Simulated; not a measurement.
# SiH3O (doublet): one geometry, many settings at a displaced geometry (v2), part 2 of 2

Gaussian basis; the settings change from run to run. Earlier steps stand in the parts before.

### Step 8. CCSD(T) on ROHF/6-31G*

File in.yaml:

```yaml
crystal:
  periodic: [false, false, false]
  atoms:
    - {symbol: Si, position_ang: [0.064362, 0.001474, 0.529995]}
    - {symbol: O, position_ang: [-0.126529, 0.009850, -1.115496]}
    - {symbol: H, position_ang: [1.448318, -0.022690, 0.783814]}
    - {symbol: H, position_ang: [-0.565024, 1.140104, 1.128918]}
    - {symbol: H, position_ang: [-0.668270, -1.314833, 1.026035]}
basis:
  gaussian: {orbitals: "6-31G*"}
magnetization: {spin_polarized: false, initial_magnetization: 1}
correlation: {method: ccsd_t, electrons: outside_noble_gas, diis_vectors: 2}
accuracy: high
```

Started as:

```
dft run in.yaml --threads 1 --pin off --events-out ev --progress --plain --max-ram 2393MiB
```

The program printed:

```text
Functional definition: HF
  name "HF"
  cite "Fock, Z. Phys. 61, 126 (1930) doi:10.1007/BF01340294"
  parent pbe
  exchange = exact_x
  correlation = 0
801 factors; integrals over basis functions are off by at most 3.4e-9 eV
mean field evaluation 1: about -9937.5541 eV, gradient 4.1e1 eV
mean field evaluation 2: about -9937.5909 eV, gradient 4.1e1 eV
mean field evaluation 4: about -9944.4517 eV, gradient 1.1e1 eV
mean field evaluation 8: about -9945.3625 eV, gradient 1.2e0 eV
mean field evaluation 16: about -9945.3918 eV, gradient 1.0e-2 eV
mean field evaluation 32: about -9945.3802 eV, gradient 6.9e-2 eV
mean field evaluation 64: about -9945.3897 eV, gradient 3.6e-2 eV
mean field evaluation 96: about -9945.3438 eV, gradient 1.8e-3 eV
mean field evaluation 128: about -9938.4793 eV, gradient 3.3e1 eV
mean field evaluation 160: about -9945.3438 eV, gradient 1.2e-3 eV
mean field evaluation 192: about -9945.3746 eV, gradient 5.0e-2 eV
mean field evaluation 224: about -9945.3918 eV, gradient 2.6e-4 eV
mean field evaluation 256: about -9945.3916 eV, gradient 1.2e-1 eV
mean field -9945.39178504 eV, -365.4864068714 hartree, gradient 4.2e-8 eV, S^2 0.750000; 10 other end points of the search recorded, 0 dependent functions left out
mean field evaluation 288: about -9938.5003 eV, gradient 2.9e1 eV
mean field evaluation 320: about -9945.4937 eV, gradient 7.9e-2 eV
determinant -9945.39178504 eV, -365.4864068714 hartree, with singles and doubles -9952.13295325 eV, -365.7341402338 hartree
determinant -9945.34380000 eV, -365.4846434538 hartree, with singles and doubles -9952.06839395 eV, -365.7317677235 hartree
determinant -9945.39178504 eV, -365.4864068714 hartree, with singles and doubles -9952.13588408 eV, -365.7342479399 hartree
determinant -9945.34380000 eV, -365.4846434538 hartree, with singles and doubles -9952.06933652 eV, -365.7318023621 hartree
mean field evaluation 352: about -9945.3918 eV, gradient 4.4e-2 eV
6 core orbitals not correlated: weight in the atoms' cores, before any rotation towards them, 1.000 or more for the frozen orbitals, at most 0.000 for the correlated occupied ones
reference -9945.39178504 eV, -365.4864068714 hartree; 7, 6 occupied and 27, 28 virtual orbitals, 801 factors
second order -5.80836338 eV of doubles, -0.07172845 eV of singles
cycle   1  -6.74409989 eV  change   -8.5e-7 eV  update   2.9e-6
cycle   2  -6.74410052 eV  change   -6.3e-7 eV  update   2.4e-6
cycle   3  -6.74409961 eV  change    9.1e-7 eV  update   1.8e-6
cycle   4  -6.74409856 eV  change    1.0e-6 eV  update   1.1e-6
cycle   5  -6.74409774 eV  change    8.2e-7 eV  update   8.8e-7
cycle   6  -6.74409765 eV  change    8.7e-8 eV  update   6.7e-7
cycle   7  -6.74409781 eV  change   -1.6e-7 eV  update   5.6e-7
cycle   8  -6.74409794 eV  change   -1.3e-7 eV  update   5.4e-7
cycle   9  -6.74409804 eV  change   -1.0e-7 eV  update   5.1e-7
cycle  10  -6.74409815 eV  change   -1.0e-7 eV  update   5.0e-7
cycle  11  -6.74409830 eV  change   -1.5e-7 eV  update   4.9e-7
cycle  12  -6.74409834 eV  change   -4.3e-8 eV  update   4.8e-7
cycle  13  -6.74409837 eV  change   -3.1e-8 eV  update   4.8e-7
cycle  14  -6.74409842 eV  change   -5.2e-8 eV  update   4.7e-7
cycle  15  -6.74409845 eV  change   -2.4e-8 eV  update   4.5e-7
cycle  16  -6.74409828 eV  change    1.7e-7 eV  update   4.2e-7
cycle  17  -6.74409783 eV  change    4.5e-7 eV  update   3.5e-7
cycle  18  -6.74409754 eV  change    2.9e-7 eV  update   2.1e-7
cycle  19  -6.74409741 eV  change    1.3e-7 eV  update   1.4e-7
cycle  20  -6.74409730 eV  change    1.0e-7 eV  update   1.2e-7
cycle  21  -6.74409721 eV  change    9.7e-8 eV  update   9.3e-8
cycle  22  -6.74409719 eV  change    1.4e-8 eV  update   6.7e-8
cycle  23  -6.74409718 eV  change    1.4e-8 eV  update   5.9e-8
cycle  24  -6.74409718 eV  change   -2.8e-9 eV  update   5.5e-8
cycle  25  -6.74409719 eV  change   -1.3e-8 eV  update   5.2e-8
cycle  26  -6.74409721 eV  change   -1.8e-8 eV  update   5.0e-8
cycle  27  -6.74409722 eV  change   -8.6e-9 eV  update   4.9e-8
cycle  28  -6.74409723 eV  change   -8.8e-9 eV  update   4.8e-8
cycle  29  -6.74409724 eV  change   -6.1e-9 eV  update   4.7e-8
cycle  30  -6.74409725 eV  change   -1.3e-8 eV  update   4.6e-8
cycle  31  -6.74409726 eV  change   -9.3e-9 eV  update   4.3e-8
cycle  32  -6.74409727 eV  change   -1.2e-8 eV  update   3.9e-8
cycle  33  -6.74409728 eV  change   -6.6e-9 eV  update   3.6e-8
cycle  34  -6.74409729 eV  change   -9.9e-9 eV  update   3.3e-8
cycle  35  -6.74409730 eV  change   -8.3e-9 eV  update   2.7e-8
cycle  36  -6.74409731 eV  change   -1.1e-8 eV  update   2.1e-8
cycle  37  -6.74409731 eV  change   -7.6e-9 eV  update   1.7e-8
cycle  38  -6.74409732 eV  change   -7.8e-9 eV  update   1.5e-8
cycle  39  -6.74409733 eV  change   -6.4e-9 eV  update   1.3e-8
cycle  40  -6.74409733 eV  change   -4.6e-9 eV  update   1.1e-8
cycle  41  -6.74409733 eV  change   -1.9e-9 eV  update   1.0e-8
cycle  42  -6.74409734 eV  change  -6.2e-10 eV  update   9.8e-9
cycle  43  -6.74409734 eV  change  -2.6e-10 eV  update   9.7e-9
cycle  44  -6.74409734 eV  change  -5.0e-10 eV  update   9.3e-9
cycle  45  -6.74409734 eV  change   1.3e-10 eV  update   9.1e-9
cycle  46  -6.74409734 eV  change   2.3e-10 eV  update   9.0e-9
cycle  47  -6.74409733 eV  change    1.8e-9 eV  update   8.9e-9
cycle  48  -6.74409733 eV  change    2.0e-9 eV  update   8.5e-9
cycle  49  -6.74409733 eV  change    3.0e-9 eV  update   8.0e-9
cycle  50  -6.74409733 eV  change    2.8e-9 eV  update   7.4e-9
cycle  51  -6.74409732 eV  change    3.5e-9 eV  update   6.8e-9
cycle  52  -6.74409732 eV  change    3.4e-9 eV  update   5.9e-9
cycle  53  -6.74409732 eV  change    3.4e-9 eV  update   4.5e-9
cycle  54  -6.74409731 eV  change    1.5e-9 eV  update   3.5e-9
cycle  55  -6.74409731 eV  change   7.4e-10 eV  update   3.1e-9
cycle  56  -6.74409731 eV  change   4.8e-10 eV  update   2.7e-9
cycle  57  -6.74409731 eV  change   5.3e-10 eV  update   2.3e-9
cycle  58  -6.74409731 eV  change   1.2e-10 eV  update   2.1e-9
cycle  59  -6.74409731 eV  change   4.9e-11 eV  update   2.1e-9
cycle  60  -6.74409731 eV  change   1.8e-11 eV  update   2.1e-9
cycle  61  -6.74409731 eV  change   7.1e-11 eV  update   2.0e-9
cycle  62  -6.74409731 eV  change  -4.1e-11 eV  update   1.9e-9
cycle  63  -6.74409731 eV  change  -4.6e-11 eV  update   1.9e-9
cycle  64  -6.74409731 eV  change  -2.8e-10 eV  update   1.9e-9
cycle  65  -6.74409731 eV  change  -3.2e-10 eV  update   1.8e-9
cycle  66  -6.74409731 eV  change  -5.9e-10 eV  update   1.7e-9
cycle  67  -6.74409731 eV  change  -6.9e-10 eV  update   1.6e-9
cycle  68  -6.74409731 eV  change  -7.0e-10 eV  update   1.4e-9
cycle  69  -6.74409732 eV  change  -8.0e-10 eV  update   1.3e-9
perturbative correction -0.12348674 eV, -0.0045380538 hartree
Total energy: -9952.25936909 eV, -365.7387859303 hartree
```

Run time: 9.5 s. Hardware: 1 thread of Arm Neoverse V2, shared host.

From the report: correlation -6.8676 eV; T1 0.031; largest double amplitude 0.03.

### Step 9. BCCD on ROHF/6-31G

Changes to in.yaml since step 8:

```diff
@@ -9,5 +9,5 @@
 basis:
-  gaussian: {orbitals: "6-31G*"}
+  gaussian: {orbitals: 6-31G}
 magnetization: {spin_polarized: false, initial_magnetization: 1}
-correlation: {method: ccsd_t, electrons: outside_noble_gas, diis_vectors: 2}
-accuracy: high
+correlation: {method: bccd, electrons: all}
+scf: {lower_state_search: off}
```

Launched as before.

The program printed:

```text
Functional definition: HF
  name "HF"
  cite "Fock, Z. Phys. 61, 126 (1930) doi:10.1007/BF01340294"
  parent pbe
  exchange = exact_x
  correlation = 0
these checks for a lower state are left out or cut short: stability, starts, cluster_reference, orbital_swaps, neighbouring_geometries, increment
311 factors; integrals over basis functions are off by at most 1.7e-4 eV
mean field evaluation 1: about -9935.1289 eV, gradient 4.0e1 eV
mean field evaluation 2: about -9935.1329 eV, gradient 4.0e1 eV
mean field evaluation 4: about -9942.0769 eV, gradient 1.0e1 eV
mean field evaluation 8: about -9943.0138 eV, gradient 5.0e-1 eV
mean field evaluation 16: about -9943.0180 eV, gradient 4.2e-2 eV
mean field -9943.02916599 eV, -365.3995822229 hartree, gradient 2.1e-6 eV, S^2 0.750000; 0 other end points of the search recorded, 0 dependent functions left out
reference -9943.02916599 eV, -365.3995822229 hartree; 13, 12 occupied and 15, 16 virtual orbitals, 311 factors
second order -3.94743465 eV of doubles, -0.01955343 eV of singles
cycle   1  -4.37810241 eV  change   -4.1e-1 eV  update   6.8e-2
cycle   2  -4.59125263 eV  change   -2.1e-1 eV  update   2.7e-2
cycle   3  -4.64914200 eV  change   -5.8e-2 eV  update   1.6e-2
cycle   4  -4.64763781 eV  change    1.5e-3 eV  update   8.9e-3
cycle   5  -4.64566415 eV  change    2.0e-3 eV  update   4.0e-3
cycle   6  -4.64561970 eV  change    4.4e-5 eV  update   2.0e-3
cycle   7  -4.64511026 eV  change    5.1e-4 eV  update   8.6e-4
cycle   8  -4.64533001 eV  change   -2.2e-4 eV  update   6.2e-4
cycle   9  -4.64534540 eV  change   -1.5e-5 eV  update   5.7e-4
cycle  10  -4.64529450 eV  change    5.1e-5 eV  update   5.4e-4
cycle  11  -4.64536311 eV  change   -6.9e-5 eV  update   5.3e-4
cycle  12  -4.64546082 eV  change   -9.8e-5 eV  update   5.2e-4
cycle  13  -4.64564594 eV  change   -1.9e-4 eV  update   5.1e-4
cycle  14  -4.64576794 eV  change   -1.2e-4 eV  update   4.9e-4
cycle  15  -4.64597172 eV  change   -2.0e-4 eV  update   4.7e-4
cycle  16  -4.64693509 eV  change   -9.6e-4 eV  update   4.3e-4
cycle  17  -4.64742857 eV  change   -4.9e-4 eV  update   3.8e-4
cycle  18  -4.64924566 eV  change   -1.8e-3 eV  update   3.1e-4
cycle  19  -4.64966063 eV  change   -4.1e-4 eV  update   3.4e-4
cycle  20  -4.64951472 eV  change    1.5e-4 eV  update   3.9e-4
cycle  21  -4.64735143 eV  change    2.2e-3 eV  update   3.5e-4
cycle  22  -4.64670361 eV  change    6.5e-4 eV  update   9.9e-5
cycle  23  -4.64674695 eV  change   -4.3e-5 eV  update   3.3e-5
cycle  24  -4.64662982 eV  change    1.2e-4 eV  update   2.4e-5
cycle  25  -4.64657125 eV  change    5.9e-5 eV  update   1.5e-5
cycle  26  -4.64664431 eV  change   -7.3e-5 eV  update   1.2e-5
cycle  27  -4.64661965 eV  change    2.5e-5 eV  update   7.7e-6
Total energy: -9947.67578564 eV, -365.5703423453 hartree
Checks for a lower state left out: stability, starts, cluster_reference, orbital_swaps, neighbouring_geometries, increment
```

Wall time 1.4 s (1 thread of Arm Neoverse V2, shared host).

From the report: correlation -4.6466 eV; largest double amplitude 0.03.

### Step 10. CASCI(3,5)/STO-3G

Changes to in.yaml since step 9:

```diff
@@ -9,5 +9,5 @@
 basis:
-  gaussian: {orbitals: 6-31G}
+  gaussian: {orbitals: STO-3G}
 magnetization: {spin_polarized: false, initial_magnetization: 1}
-correlation: {method: bccd, electrons: all}
-scf: {lower_state_search: off}
+correlation: {active_space: {window: {electrons: 3, orbitals: 5}, fixed_orbitals: true}}
+accuracy: high
```

The command is unchanged.

The program printed:

```text
Functional definition: HF
  name "HF"
  cite "Fock, Z. Phys. 61, 126 (1930) doi:10.1007/BF01340294"
  parent pbe
  exchange = exact_x
  correlation = 0
291 factors; integrals over basis functions are off by at most 2.0e-8 eV
mean field evaluation 1: about -9821.6242 eV, gradient 2.6e1 eV
mean field evaluation 2: about -9821.6405 eV, gradient 2.6e1 eV
mean field evaluation 4: about -9827.3895 eV, gradient 3.5e0 eV
mean field evaluation 8: about -9827.5014 eV, gradient 4.6e-2 eV
mean field evaluation 16: about -9827.5096 eV, gradient 8.5e-2 eV
mean field evaluation 32: about -9827.4983 eV, gradient 9.9e-2 eV
mean field -9827.51087445 eV, -361.1543633098 hartree, gradient 2.1e-8 eV, S^2 0.750000; 5 other end points of the search recorded, 0 dependent functions left out
reference -9827.51087445 eV, -361.1543633098 hartree; 13, 12 occupied and 4, 5 virtual orbitals, 291 factors
state -9827.54995575 eV, -361.1557995210 hartree
Total energy: -9827.54995575 eV, -361.1557995210 hartree
```

It took 0.15 s on 1 thread of Arm Neoverse V2, shared host.

From the report: 50 determinants; active occupations 2.00, 1.00, 0.00, 0.00, 0.00.

### Step 11. The runs in one table

Where basis and cores are those of an earlier UCCSDT(Q)/cc-pVDZ run (-9953.6987 eV), and the state is the same kind, the miss against it is given.

```
                                                   level         correlated  functions  energy (eV)  from UCCSDT(Q) (meV)    time
                                       CASSCF(1,7)/6-31G                            28   -9943.0292                        0.18 s
BCCD(T)/STO-3G (beside a point charge, on PBE0 orbitals)  outside noble gas         17   -9829.6893                         1.1 s
                                 BCCD(T) on ROHF/cc-pVDZ  outside noble gas         47   -9953.6630                  35.7     7 s
                                             CISD/6-31G*            valence         40   -9951.6666                         3.5 s
                                     MP2 on ROHF/cc-pVDZ                all         47   -9952.7960                        0.72 s
       CCSD/def2-SVP (on B3LYP orbitals, relativity set)  outside noble gas         47   -9965.3733                         2.4 s
                                  CCSD(T) on ROHF/6-31G*  outside noble gas         40   -9952.2594                         9.5 s
                                      BCCD on ROHF/6-31G                all         28   -9947.6758                         1.4 s
                                       CASCI(3,5)/STO-3G                            17   -9827.5500                        0.15 s
```

### Step 12. Summary of results

What follows sums up all 2 parts.

| quantity | value |
| --- | --- |
| runs | 9 |
| quickest | CASCI(3,5)/STO-3G, 0.15 s |
| slowest | CCSD(T) on ROHF/6-31G*, 9.5 s |

What this shows: Total energies in different bases, with other cores or another treatment of relativity can't be set against each other. CCSD(T) on ROHF/6-31G* took 64 times as long as CASCI(3,5)/STO-3G; the jobs differ in more than the method.
